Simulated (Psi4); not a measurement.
**C3H5Cl (SMILES C/C=C/Cl) at wB97M-V/cc-pVDZ**

Aim: the energy change on altering one bond length of C3H5Cl at wB97M-V/cc-pVDZ, from 2 runs. Input form: a QCSchema input.

The results are computed with Psi4 1.11.

1 further run of the same task is left out (set aside as unsound or not needed).

**What was measured.**

From NIST CCCBDB, for the gas: dipole moment 1.97 D.

The results are compared with them further down.

### 1 Starting point

C3H5Cl: 9 atoms, total charge 0, spin state singlet. SMILES: `C/C=C/Cl`. The coordinates come from a PBE0-D4/def2-TZVP relaxation.

Bond lengths: C1–C2 1.489 Å, C2–C3 1.323 Å, C3–Cl4 1.723 Å, C1–H5 1.094 Å, C1–H6 1.091 Å, C1–H7 1.094 Å, C2–H8 1.086 Å, C3–H9 1.083 Å. Some angles: C1–C2–C3 123.3°, C2–C3–Cl4 123.4°, C1–C2–H8 117.8°, C3–C2–H8 118.8°, C2–C1–H5 110.9°, C2–C1–H6 111.7°, C2–C1–H7 110.9°, C2–C3–H9 123.5°, Cl4–C3–H9 113.2°, H5–C1–H6 108.2°.

### 2 The energy at wB97M-V/cc-pVDZ

File job.json:

```json
{
  "schema_name": "qcschema_input",
  "schema_version": 1,
  "molecule": {
    "schema_name": "qcschema_molecule",
    "schema_version": 2,
    "symbols": ["C", "C", "C", "Cl", "H", "H", "H", "H", "H"],
    "geometry": [0.32886904, 2.04415454, -0.91039446, 0.15034661, -0.74583711, -0.58806387, -0.51343859, -1.84102788, 1.55838155, -0.71975889, -5.06913364, 1.93354887, -0.9438804, 2.69592108, -2.40409068, -0.15210406, 3.04436768, 0.82794571, 2.24083724, 2.60033874, -1.46795815, 0.591352, -1.92736947, -2.20791821, -0.98224185, -0.80139505, 3.25851145],
    "molecular_charge": 0,
    "molecular_multiplicity": 1,
    "fix_symmetry": "c1",
    "fix_com": true,
    "fix_orientation": true
  },
  "driver": "energy",
  "model": {
    "method": "wb97m-v",
    "basis": "cc-pVDZ"
  },
  "keywords": {
    "puream": true,
    "e_convergence": 1e-09,
    "d_convergence": 1e-08,
    "scf_type": "pk",
    "dft_radial_points": 99,
    "dft_spherical_points": 590
  }
}
```

On the command line:

```bash
$ psi4 --qcschema job.json -n 1 --memory 2200MB
```

stdout:

```text
[...]
  Running in c1 symmetry.
[...]
  Nuclear repulsion =  142.331544729731547
[...]
  Multiplicity = 1
[...]
  Nalpha       = 20
  Nbeta        = 20
[...]
    Number of basis functions: 85
[...]
   @RKS iter   1:  -577.28679366193512   -3.27756e-01   5.69775e-03 ADIIS/DIIS
[...]
   @RKS iter  12:  -577.42374507667205   -2.50111e-12   4.43903e-09 DIIS
[...]
    Orbital Energies [Eh]
    ---------------------
    Doubly Occupied:
       1A   -101.875898     2A    -10.408420     3A    -10.372467
       4A    -10.365162     5A     -9.642011     6A     -7.346588
       7A     -7.337630     8A     -7.337279     9A     -0.995072
      10A     -0.906822    11A     -0.796397    12A     -0.680337
      13A     -0.574194    14A     -0.557727    15A     -0.527622
      16A     -0.483603    17A     -0.464773    18A     -0.458327
      19A     -0.403041    20A     -0.337724
[...]
  @RKS Final Energy:  -577.42374507667205
   => Energetics <=
    Nuclear Repulsion Energy =            142.3315447297315472
    One-Electron Energy =               -1074.3397205082212622
    Two-Electron Energy =                 388.7912520938426724
    DFT Exchange-Correlation Energy =     -34.3674022485253730
    Empirical Dispersion Energy =           0.0000000000000000
    VV10 Nonlocal Energy =                  0.1605808565003120
    Total Energy =                       -577.4237450766720485
[...]
 Multipole Moments:
 ------------------------------------------------------------------------------------
     Multipole            Electronic (a.u.)      Nuclear  (a.u.)        Total (a.u.)
 ------------------------------------------------------------------------------------
 L = 1.  Multiply by 2.5417464519 to convert [e a0] to [Debye]
 Dipole X            :         11.7690086          -11.6872758            0.0817327
 Dipole Y            :         84.5301106          -83.8196716            0.7104390
 Dipole Z            :        -31.4420660           31.2363602           -0.2057058
 Magnitude           :                                                    0.7441227
[...]
```

The result, in JSON:

```text
{
 "driver": "energy",
 "model": {
  "method": "wb97m-v",
  "basis": "cc-pVDZ"
 },
 "success": true,
 "return_result": -577.423745076672,
 "properties": {
  "calcinfo_nbasis": 85,
  "calcinfo_nmo": 85,
  "calcinfo_nalpha": 20,
  "calcinfo_nbeta": 20,
  "calcinfo_natom": 9,
  "nuclear_repulsion_energy": 142.33154472973155,
  "return_energy": -577.423745076672,
  "scf_one_electron_energy": -1074.3397205082213,
  "scf_two_electron_energy": 388.7912520938427,
  "scf_vv10_energy": 0.16058085650031195,
  "scf_xc_energy": -34.36740224852537,
  "scf_dipole_moment": [0.0817327204523739, 0.7104389669195115, -0.20570578327460964],
  "scf_total_energy": -577.423745076672,
  "scf_iterations": 12
 }
}
```

It took 4.9 min on 1 thread of Intel Xeon Platinum 8259CL at 2.50GHz (Skylake/Cascade Lake), shared host; peak memory 1.4 GiB.

### 3 The distorted shape at the same level

File input.json:

```json
{
 "schema_name": "qcschema_input",
 "schema_version": 1,
 "molecule": {
  "schema_name": "qcschema_molecule",
  "schema_version": 2,
  "symbols": ["C", "C", "C", "Cl", "H", "H", "H", "H", "H"],
  "geometry": [1.12539049, 3.35834946, -3.48606093, 0.94686806, 0.56835781, -3.16373034, -0.51343859, -1.84102788, 1.55838155, -0.71975889, -5.06913364, 1.93354887, -0.14735895, 4.010116, -4.97975715, 0.6444174, 4.3585626, -1.74772077, 3.03735869, 3.91453365, -4.04362462, 1.38787345, -0.61317455, -4.78358468, -0.98224185, -0.80139505, 3.25851145],
  "molecular_charge": 0,
  "molecular_multiplicity": 1,
  "fix_symmetry": "c1",
  "fix_com": true,
  "fix_orientation": true
 },
 "driver": "energy",
 "model": {
  "method": "wb97m-v",
  "basis": "cc-pVDZ"
 },
 "keywords": {
  "puream": true,
  "e_convergence": 1e-09,
  "d_convergence": 1e-08,
  "scf_type": "pk",
  "dft_radial_points": 99,
  "dft_spherical_points": 590
 }
}
```

On the command line:

```bash
$ psi4 --qcschema input.json -n 1 --memory 2200MB
```

stdout:

```text
[...]
  Running in c1 symmetry.
[...]
  Nuclear repulsion =  116.206599093041717
[...]
  Multiplicity = 1
[...]
  Nalpha       = 20
  Nbeta        = 20
[...]
    Number of basis functions: 85
[...]
   @RKS iter   1:  -576.50295254352022   -4.25088e-01   9.90199e-03 DIIS/ADIIS
[...]
   @RKS iter  23:  -577.04716181871481   -8.86757e-12   9.80078e-09 DIIS
[...]
    Orbital Energies [Eh]
    ---------------------
    Doubly Occupied:
       1A   -101.925777     2A    -10.475736     3A    -10.387729
       4A    -10.364638     5A     -9.690696     6A     -7.394137
       7A     -7.388818     8A     -7.384872     9A     -1.017537
      10A     -0.858195    11A     -0.755015    12A     -0.671403
      13A     -0.560698    14A     -0.520766    15A     -0.504483
      16A     -0.480631    17A     -0.476143    18A     -0.469245
      19A     -0.342105    20A     -0.227762
[...]
  @RKS Final Energy:  -577.04716181871481
   => Energetics <=
    Nuclear Repulsion Energy =            116.2065990930417172
    One-Electron Energy =               -1021.4171502807047318
    Two-Electron Energy =                 362.1429914158044880
    DFT Exchange-Correlation Energy =     -34.1430314171771769
    Empirical Dispersion Energy =           0.0000000000000000
    VV10 Nonlocal Energy =                  0.1634293703207962
    Total Energy =                       -577.0471618187148124
[...]
 Multipole Moments:
 ------------------------------------------------------------------------------------
     Multipole            Electronic (a.u.)      Nuclear  (a.u.)        Total (a.u.)
 ------------------------------------------------------------------------------------
 L = 1.  Multiply by 2.5417464519 to convert [e a0] to [Debye]
 Dipole X            :         -1.2143292            1.0570674           -0.1572618
 Dipole Y            :         62.9023361          -62.7925529            0.1097832
 Dipole Z            :         10.5206312           -9.9743033            0.5463279
 Magnitude           :                                                    0.5790145
[...]
```

The result, in JSON:

```text
{
 "driver": "energy",
 "model": {
  "method": "wb97m-v",
  "basis": "cc-pVDZ"
 },
 "success": true,
 "return_result": -577.0471618187148,
 "properties": {
  "calcinfo_nbasis": 85,
  "calcinfo_nmo": 85,
  "calcinfo_nalpha": 20,
  "calcinfo_nbeta": 20,
  "calcinfo_natom": 9,
  "nuclear_repulsion_energy": 116.20659909304172,
  "return_energy": -577.0471618187148,
  "scf_one_electron_energy": -1021.4171502807047,
  "scf_two_electron_energy": 362.1429914158045,
  "scf_vv10_energy": 0.16342937032079616,
  "scf_xc_energy": -34.14303141717718,
  "scf_dipole_moment": [-0.1572618038571849, 0.10978317970165108, 0.5463278839702603],
  "scf_total_energy": -577.0471618187148,
  "scf_iterations": 23
 }
}
```

It took 8.6 min on 1 thread of Intel Xeon Platinum 8259CL at 2.50GHz (Skylake/Cascade Lake), shared host; peak memory 1.6 GiB.

### 4 Summary of results

Level: wB97M-V/cc-pVDZ.

| quantity | value |
| --- | --- |
| first shape: total energy | -577.42375 Eh |
| first shape: dipole moment | 1.89 D |
| first shape: HOMO energy | -9.19 eV |
| first shape: LUMO energy | 2.56 eV |
| first shape: HOMO–LUMO gap | 11.75 eV |
| distorted shape: total energy | -577.04716 Eh |
| distorted shape: dipole moment | 1.47 D |
| distorted shape: HOMO energy | -6.20 eV |
| distorted shape: LUMO energy | -1.09 eV |
| distorted shape: HOMO–LUMO gap | 5.10 eV |
| energy change with the C2–C3 bond stretched from 1.323 to 2.910 Å | 10.247 eV |

With the C2–C3 bond stretched from 1.323 to 2.910 Å the energy rises by 10.25 eV (236 kcal/mol). The first shape isn't relaxed at this level, so the change isn't measured from a minimum. A restricted reference can't describe the breaking bond well at this length. The measured dipole moment is 1.97 D (NIST CCCBDB); the computed value is 0.08 D (4 %) too low.
